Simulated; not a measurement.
System: chalcopyrite CuGaS2. Method: revPBE (PAW).

Run with plane-wave cutoff 520 eV, 10×10×10 k mesh, Fermi–Dirac smearing 0.01 eV, no spin polarisation, scalar-relativistic PAW data made under PBE.

Shape and atoms are relaxed at each volume.

The direct gap at Γ against volume; x = 100 ln(V/19.666 Å³). One gap is withheld.

```tsv
V (Å³/atom)	x	gap (eV)
18.880	-4.08	0.799
19.273	-2.02	0.698
19.666	0.00	0.603
20.060	1.98	0.513
20.453	3.92	?
```

Problem. Fit a straight line to the rows shown, give the volume deformation potential and predict the withheld gap.

Solution. Means of the 4 rows: x̄ = -1.030, ȳ = 0.6532 eV. Σ(x − x̄)(y − ȳ) = -0.9628 and Σ(x − x̄)² = 20.404, so the slope is -0.0472 eV per unit of x, and dE_g/d ln V = -4.7 eV. At x = 3.92: 0.6532 + (-0.0472) × (3.92 − (-1.030)) = 0.420 eV. The run gives 0.428 eV, 0.008 eV above the line, as the curve bends the same way over all rows.

Measured, for comparison: band gap 2.5 eV (temperature not stated, no zero-point or thermal correction, direct or pseudo-direct at Γ; as tabulated in Ghosh et al. (2024), arXiv:2401.16805).

Spin–orbit coupling is not included.
